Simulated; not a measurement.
Computed properties of AlNi

AlNi:
```yaml
crystal:
  lattice:
    - [2.83212, 0.00000, 0.00000]
    - [0.00000, 2.83212, 0.00000]
    - [0.00000, 0.00000, 2.83357]
  atoms:
    - { symbol: Al, position: [0.00000, 0.00000, 0.00000] }
    - { symbol: Ni, position: [0.50000, 0.50000, 0.50000] }
```

Space group Pm-3m (No. 221), CsCl type; conventional cell a = b = c = 2.8326 Å, α = β = γ = 90.00°.

Method: LDA (plane waves, PAW). The cell and atoms are relaxed at this level. Other levels are named where they apply.

### Cell and energy

```
Property                                                      Result
-----------------------------------------------------  -------------
Volume per atom                                             11.36 Å³
Density                                                   6.26 g/cm³
Formation energy from the elements (no fitted shifts)  -0.70 eV/atom
```

### Electronic structure

```
Property                                                                    Result
------------------------------------  --------------------------------------------
Electronic character                                             metallic (no gap)
Density of states at the Fermi level  0.39 states/eV per atom (mean over ±0.08 eV)
```

### Mechanics

```
Property                                                                       Value
--------------------------------------------  --------------------------------------
Bulk modulus (Birch–Murnaghan fit)                                           186 GPa
Pressure derivative B′                                                           4.3
Mechanical stability                          stable (all eigenvalues of C positive)
Hill bulk and shear moduli                                          186 and 83.3 GPa
Young's modulus                                                              217 GPa
Poisson's ratio                                                                 0.31
Debye temperature from the elastic constants                                   540 K
```

### Phonons

```
Property                                        Value
-----------------------------  ----------------------
Highest zone-centre frequency                308 cm⁻¹
Zone-centre stability          no imaginary mode at Γ
```

Measured values beside these (the calculation is for a static lattice, so differences also hold thermal and zero-point effects unless the basis says static lattice):

| quantity | measured | LDA | basis and source |
|---|---|---|---|
| a (Å) | 2.882 | 2.833 | static lattice; 0 K; as given in H. Levämäki, M. P. J. Punkkinen, K. Kokko et al., Physical Review B (2014), arXiv:1402.3671 |
| B₀ (GPa) | 156 | 186 | room temperature; as given in arXiv:1910.09660 |
| ΔH_f (eV/atom) | -0.64 | -0.70 | room temperature; 298 K; as given in Amanda Wang, Ryan Kingsbury, Matthew McDermott et al., Scientific Reports (2021), doi:10.1038/s41598-021-94550-5 |

The cell was relaxed with LDA under the symmetry of its start. No spin polarisation was allowed. As this level gives no gap, shear constants depend on the k-mesh and smearing (Fermi–Dirac, 0.1 eV here). As this level gives no gap, phonon frequencies hold no LO–TO term and depend on the k-mesh and smearing (Fermi–Dirac, 0.1 eV here). Point labels and valley counts follow the cell and symmetry of the run, lower than the named group. The references are the lowest solids computed at this level, not always the standard phases.

Potentials: the later of the program's two PAW sets.
